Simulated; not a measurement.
AlCo (CsCl type, Pm-3m) is relaxed with DFT-PBE with PAW potentials. What lattice parameters of the conventional cell result?

a = 2.852 Å.

Measured, for comparison: a (Å) 2.861 [room temperature; as given in arXiv:1910.09660] against 2.852. The calculation is for a static lattice.

Symmetry was held in the PBE relaxation. The run is not spin-polarised.

Potentials: the later of the program's two PAW sets.
